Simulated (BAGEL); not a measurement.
# One shape, several levels: [NH4]+ (SMILES [NH4+])

Aim: a comparison of 4 runs (B3LYP/6-31G*, B3LYP/def2-TZVPP, PBE0/def2-TZVPP, RI-MP2/def2-TZVPP) of [NH4]+. 

The calculation is run with BAGEL 1.2.2.

1 further run of the same task is left out (set aside as unsound or not needed). Runs told in other sessions of the task aren't counted.

**What is known from experiment.**

The rotational data for the gas-phase ion belong to the deuterated isotopologue $\mathrm{NH_3D^+}$, a prolate symmetric top. Its ground-state constant is $B_0 = 131412.1315 \pm 0.013$ MHz ($1\sigma$), from millimetre-wave action spectroscopy of ions in a 4 K trap, fitted together with earlier ro-vibrational data [2]. The $J_K = 1_0$–$0_0$ frequency, equal to $2B_0 - 4D_J$, is $262817 \pm 6$ MHz ($3\sigma$), derived from infrared laser spectra, in a discharge, of the isotopologue's $\nu_4$ band, which is an N–H stretch and not the bend that carries this label in $\mathrm{NH_4^+}$ [1]. Zero-point motion places $B_0$ slightly below the equilibrium constant.

The vibrational values come from infrared spectra of ions in ices. The $\nu_4$ bend lies near 1450 cm$^{-1}$ in unphotolysed HNCO/NH$_3$ ice warmed to 120 K [4], near 1475 cm$^{-1}$ in photolysed H$_2$O/CO$_2$/NH$_3$/O$_2$ ices at 160 K [4], and near 1490 cm$^{-1}$ in ion-irradiated H$_2$O:NH$_3$:CO ice at 13 K [3]. Differences in matrix, counterion and temperature may explain the spread. A broad feature at 3000 cm$^{-1}$ in the HNCO/NH$_3$ ice is assigned to $\nu_1$, following earlier literature, and blends with overtones and combinations [4]. That stretch is infrared-inactive in the free tetrahedral ion, so the feature is a doubtful measure of its frequency.

Sources

[1] "Improved determination of the 1(0)-0(0) rotational frequency of NH3D+ from the high resolution spectrum of the v4 infrared band" (2013, arXiv:1306.3792)
[2] "Laboratory rotational ground state transitions of NH$_3$D$^+$ and CF$^+$" (2016, arXiv:1607.02369)
[3] "Radiolysis of ammonia-containing ices by energetic, heavy and highly charged ions inside dense astrophysical environments" (2009, arXiv:0910.3595)
[4] "Origin of the 6.85 micron band near young stellar objects: The ammonium ion (NH4+) revisited" (2002, arXiv:astro-ph/0212230)

This is context; the session makes no direct comparison.

### Step 1. The molecule

[NH4]+ has 5 atoms, charge +1, and is taken as a singlet. As SMILES, `[NH4+]`. The coordinates come from a PBE0-D4/def2-TZVP relaxation.

Bond lengths: N1–H2 1.024 Å, N1–H3 1.024 Å, N1–H4 1.024 Å, N1–H5 1.024 Å. Angles: H2–N1–H3 109.5°, H2–N1–H4 109.5°, H2–N1–H5 109.5°, H3–N1–H4 109.5°, H3–N1–H5 109.5°, H4–N1–H5 109.5°.

### Step 2. A single-point energy at B3LYP/6-31G(d) (density fitting with cc-pvqz-jkfit, spherical functions) (run 1)

Contents of dft.json:

```json
{ "bagel": [

{
  "title": "molecule",
  "basis": "6-31gs.json",
  "df_basis": "cc-pvqz-jkfit",
  "angstrom": "true",
  "geometry": [
    { "atom": "N", "xyz": [    0.000010,    0.000010,    0.000000 ] },
    { "atom": "H", "xyz": [    0.453330,   -0.447860,    0.801010 ] },
    { "atom": "H", "xyz": [   -0.972430,    0.216180,    0.235210 ] },
    { "atom": "H", "xyz": [    0.023940,   -0.633460,   -0.803650 ] },
    { "atom": "H", "xyz": [    0.495160,    0.865130,   -0.232580 ] }
  ]
},
{
  "title": "ks",
  "xc_func": "b3lyp",
  "charge": 1
},
{
  "title": "print",
  "file": "orbitals.molden",
  "orbitals": "true"
}

]}
```

The basis set 6-31G* is read from a file made from the Basis Set Exchange's data (not shown).

Run with:

```console
$ BAGEL_NUM_THREADS=1 BAGEL dft.json > dft.out
```

The program printed:

```text
* using 1 threads per process

  ===============================================================
  ===============================================================

  *** Geometry ***

  { "atom" : "N", "xyz" : [      0.000019,      0.000019,      0.000000 ] },
  { "atom" : "H", "xyz" : [      0.856670,     -0.846333,      1.513690 ] },
  { "atom" : "H", "xyz" : [     -1.837626,      0.408521,      0.444482 ] },
  { "atom" : "H", "xyz" : [      0.045240,     -1.197066,     -1.518678 ] },
  { "atom" : "H", "xyz" : [      0.935717,      1.634859,     -0.439513 ] },

  Number of auxiliary basis functions:      310

  Since a DF basis is specified, we compute 2- and 3-index integrals:
    o Being stored without compression. Storage requirement is 0.001 GB

  Number of basis functions:       22
  Number of electrons      :       11

    * METHOD: MOLECULE                             0.05

  *** Kohn-Sham DFT ***

    * Removing 6975 points whose weight is below 1.00e-10
    * Grid points: 67555

  === Nuclear Repulsion ===
    16.3752700781

       - DIIS with orbital gradients will be used.

  === KS iteration (b3lyp / 6-31gs.json) ===
      0        -50.38164530          0.24958961           0.06
      1        -52.30697987          0.26440240           0.05
      2        -53.68195021          0.25410902           0.04
      3        -56.88033644          0.01827346           0.04
      4        -56.89136539          0.00613953           0.04
      5        -56.89248406          0.00142883           0.04
      6        -56.89254557          0.00017753           0.04
      7        -56.89254652          0.00000563           0.05
      8        -56.89254652          0.00000001           0.04
    * SCF iteration converged.

    * Permanent dipole moment:
           (    0.000016,     0.000022,     0.000004) a.u.

    * METHOD: KS                                   0.55

    * METHOD: PRINT                                0.00

  ===============================================================
```

Wall time 0.74 s (1 thread of Arm Neoverse V1, shared host).

### Step 3. A single-point energy at B3LYP/def2-TZVPP (density fitting with cc-pvqz-jkfit) (run 2)

Contents of dft.json:

```json
{ "bagel" : [

{
  "title" : "molecule",
  "basis" : "tzvpp",
  "df_basis" : "cc-pvqz-jkfit",
  "angstrom" : true,
  "geometry" : [
    { "atom" : "N", "xyz" : [       0.000010,       0.000010,       0.000000 ] },
    { "atom" : "H", "xyz" : [       0.453330,      -0.447860,       0.801010 ] },
    { "atom" : "H", "xyz" : [      -0.972430,       0.216180,       0.235210 ] },
    { "atom" : "H", "xyz" : [       0.023940,      -0.633460,      -0.803650 ] },
    { "atom" : "H", "xyz" : [       0.495160,       0.865130,      -0.232580 ] }
  ]
},

{
  "title" : "ks",
  "xc_func" : "b3lyp",
  "charge" : 1
},

{
  "title" : "print",
  "file" : "orbitals.molden",
  "orbitals" : true
}

]}
```

Run with:

```console
$ BAGEL_NUM_THREADS=1 BAGEL dft.json > dft.out
```

The program printed:

```text
* using 1 threads per process

  ===============================================================
  ===============================================================

  *** Geometry ***

  { "atom" : "N", "xyz" : [      0.000019,      0.000019,      0.000000 ] },
  { "atom" : "H", "xyz" : [      0.856670,     -0.846333,      1.513690 ] },
  { "atom" : "H", "xyz" : [     -1.837626,      0.408521,      0.444482 ] },
  { "atom" : "H", "xyz" : [      0.045240,     -1.197066,     -1.518678 ] },
  { "atom" : "H", "xyz" : [      0.935717,      1.634859,     -0.439513 ] },

  Number of auxiliary basis functions:      310

  Since a DF basis is specified, we compute 2- and 3-index integrals:
    o Being stored without compression. Storage requirement is 0.019 GB

  Number of basis functions:       87
  Number of electrons      :       11

    * METHOD: MOLECULE                             0.09

  *** Kohn-Sham DFT ***

    * Removing 6975 points whose weight is below 1.00e-10
    * Grid points: 67555

  === Nuclear Repulsion ===
    16.3752700781

       - DIIS with orbital gradients will be used.

  === KS iteration (b3lyp / tzvpp) ===
      0        -44.43997632          0.18603151           0.15
      1        -50.40924647          0.16505865           0.16
      2        -52.08271871          0.15342373           0.16
      3        -56.90974468          0.00864074           0.16
      4        -56.92680481          0.00159701           0.15
      5        -56.92707899          0.00065903           0.16
      6        -56.92713003          0.00018039           0.16
      7        -56.92713414          0.00000387           0.16
      8        -56.92713414          0.00000045           0.16
      9        -56.92713414          0.00000010           0.15
     10        -56.92713414          0.00000000           0.16
    * SCF iteration converged.

    * Permanent dipole moment:
           (    0.000013,     0.000019,     0.000003) a.u.

    * METHOD: KS                                   2.04

    * METHOD: PRINT                                0.02

  ===============================================================
```

Run time: 2.3 s. Hardware: 1 thread of Arm Neoverse V1, shared host; peak memory 0.28 GiB.

Run 3 isn't shown in full; the table further down has it.

### Step 4. A single-point energy at RI-MP2/def2-TZVPP (density fitting with cc-pvqz-jkfit) (run 4)

Contents of calc.json:

```json
{ "bagel": [

{
  "title": "molecule",
  "basis": "tzvpp",
  "df_basis": "cc-pvqz-jkfit",
  "angstrom": true,
  "geometry": [
    { "atom": "N", "xyz": [       0.000010,       0.000010,       0.000000 ] },
    { "atom": "H", "xyz": [       0.453330,      -0.447860,       0.801010 ] },
    { "atom": "H", "xyz": [      -0.972430,       0.216180,       0.235210 ] },
    { "atom": "H", "xyz": [       0.023940,      -0.633460,      -0.803650 ] },
    { "atom": "H", "xyz": [       0.495160,       0.865130,      -0.232580 ] }
  ]
},

{ "title": "hf", "charge": 1 },

{ "title": "mp2", "charge": 1, "ncore": 1 }

]}
```

Run with:

```console
$ BAGEL_NUM_THREADS=1 BAGEL calc.json > calc.out
```

The program printed:

```text
* using 1 threads per process

  ===============================================================
  ===============================================================

  *** Geometry ***

  { "atom" : "N", "xyz" : [      0.000019,      0.000019,      0.000000 ] },
  { "atom" : "H", "xyz" : [      0.856670,     -0.846333,      1.513690 ] },
  { "atom" : "H", "xyz" : [     -1.837626,      0.408521,      0.444482 ] },
  { "atom" : "H", "xyz" : [      0.045240,     -1.197066,     -1.518678 ] },
  { "atom" : "H", "xyz" : [      0.935717,      1.634859,     -0.439513 ] },

  Number of auxiliary basis functions:      310

  Since a DF basis is specified, we compute 2- and 3-index integrals:
    o Being stored without compression. Storage requirement is 0.019 GB

  Number of basis functions:       87
  Number of electrons      :       11

    * METHOD: MOLECULE                             0.09

  *** RHF ***

  === Nuclear Repulsion ===
    16.3752700781

      * DIIS with orbital gradients will be used.

  === RHF iteration (tzvpp) ===
      0        -56.49400404          0.02015909           0.01
      1        -56.55435233          0.00910670           0.01
      2        -56.56528091          0.00186538           0.01
      3        -56.56603425          0.00020228           0.01
      4        -56.56604313          0.00001488           0.01
      5        -56.56604318          0.00000237           0.01
      6        -56.56604318          0.00000011           0.01
      7        -56.56604318          0.00000002           0.01
      8        -56.56604318          0.00000000           0.01
    * SCF iteration converged.

    * Permanent dipole moment:
           (    0.000013,     0.000019,     0.000004) a.u.

    * METHOD: HF                                   0.17

  *** RHF ***

  === Nuclear Repulsion ===
    16.3752700781

      * DIIS with orbital gradients will be used.

  === RHF iteration (tzvpp) ===
      0        -56.56604318          0.00000000           0.01
    * SCF iteration converged.

    * Permanent dipole moment:
           (    0.000013,     0.000019,     0.000004) a.u.

  === DF-MP2 calculation ===

    * freezing 1 orbital
    * 3-index integral transformation done
    * assembly done

      MP2 correlation energy:   -0.2284341148      0.01

      MP2 total energy:        -56.7944772969

    * METHOD: MP2                                  0.04

  ===============================================================
```

Wall time 0.44 s (1 thread of Arm Neoverse V1, shared host).

### Step 5. Overview of the runs

```tsv
run	level	frozen core orbitals	energy (Eh)	HOMO energy (eV)	LUMO energy (eV)	HOMO–LUMO gap (eV)	wall time
1	B3LYP/6-31G* (density fitting with cc-pvqz-jkfit, spherical functions)	–	-56.892547	-22.57	-5.68	16.89	0.74 s
2	B3LYP/def2-TZVPP (density fitting with cc-pvqz-jkfit)	–	-56.927134	-22.50	-6.34	16.17	2.3 s
3	PBE0/def2-TZVPP (density fitting with cc-pvqz-jkfit)	–	-56.856794	-22.79	-5.87	16.92	2.2 s
4	RI-MP2/def2-TZVPP (density fitting with cc-pvqz-jkfit)	1	-56.794477	–	–	–	0.44 s
```

### Step 6. Results

```
                                         quantity         value
                              run 4: total energy  -56.79448 Eh
run 4: correlation energy (1 core orbital frozen)    -228.4 mEh
```

What this shows: Over runs 1, 2, 3 the HOMO–LUMO gap runs from 16.17 eV (B3LYP/def2-TZVPP) to 16.92 eV (PBE0/def2-TZVPP). Totals of different functionals can't be ranked against each other. All runs together took 5.7 s, the longest 2.3 s.
